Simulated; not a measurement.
# 1T (CdI2-type) SnSe2: properties by level of theory

Reference values: lattice parameter c 6.14 Å (measured, temperature not stated, not corrected to a static lattice; as tabulated in Gonzalez and Oleynik (2016), arXiv:1609.04381); band gap 0.98 eV (measured, temperature not stated, not corrected to a static lattice, indirect, our sources range from 0.98 to 1.06; as tabulated in Gonzalez and Oleynik (2016), arXiv:1609.04381); formation enthalpy -0.43 eV/atom (measured, 298 K, not corrected to a static lattice; as tabulated in Zhang et al. (2018), doi:10.1038/s41524-018-0065-z).

```
level (code)           lattice parameter a (Å)  lattice parameter c (Å)  cohesive energy (eV/atom)  band gap (eV)  formation enthalpy (eV/atom)
---------------------  -----------------------  -----------------------  -------------------------  -------------  ----------------------------
LDA                        (withheld)                    5.893                 (withheld)     (withheld)                    (withheld)
revPBE                          3.901                    8.937                 (withheld)     (withheld)                    (withheld)
r²SCAN+rVV10               (withheld)                    6.233                       3.40           0.93                        -0.467
r²SCAN0                         3.810                    6.558                       3.05           2.27                    (withheld)
```

Complete the blanks.


- LDA, lattice parameter a (Å): 3.800
- LDA, cohesive energy (eV/atom): 4.00
- LDA, band gap (eV): 0.38
- LDA, formation enthalpy (eV/atom): -0.326
- revPBE, cohesive energy (eV/atom): 2.82
- revPBE, band gap (eV): 0.84
- revPBE, formation enthalpy (eV/atom): -0.340
- r²SCAN+rVV10, lattice parameter a (Å): 3.825
- r²SCAN0, formation enthalpy (eV/atom): -0.504

Differences from the reference values (errors of the level alone only where the reference is corrected to a static lattice):

```
level         lattice parameter c (%)  formation enthalpy (eV/atom)
------------  -----------------------  ----------------------------
LDA                             -4.02                        +0.104
revPBE                            +46                        +0.090
r²SCAN+rVV10                    +1.51                        -0.037
r²SCAN0                         +6.81                        -0.074
```

Nearest: lattice parameter c, not ranked (reference at room or unstated temperature); formation enthalpy, r²SCAN+rVV10.

Computed values are for a static lattice. Levels without +SOC have no spin–orbit coupling; where heavier elements are present it shifts gaps, mostly down, and can invert bands.  revPBE: for a layered or molecular solid the relaxed cell lies over 5 % above the published volume, where the minimum can be shallow. revPBE, r²SCAN0: the cell comes from a level without a dispersion term, which matters for the spacing of layers, chains or molecules. Values are at the level's own equilibrium cell, except the LDA band gap, which is at the measured cell (atoms relaxed with PBEsol). Cutoffs and k meshes differ between the levels. The program's density-functional and Hartree–Fock values are scalar-relativistic unless marked +SOC, with PAW data made under PBE.

Caveats: LDA has no dispersion term either, though it tends to give short spacings of layers, chains or molecules (LDA); an element that serves as reference has a cell well above its measured volume (revPBE); for a layered or molecular solid the relaxed cell lies over 5 % above the published volume, where the minimum can be shallow (revPBE); the cell comes from a level without a dispersion term, which matters for the spacing of layers, chains or molecules (revPBE, r²SCAN0). The program's density-functional and Hartree–Fock values are scalar-relativistic unless marked +SOC, with PAW data made under PBE.

Differences are worked out from the printed values.

Free atoms are spin-polarised, in the lowest state found; at levels without +SOC their spin–orbit coupling is left out.
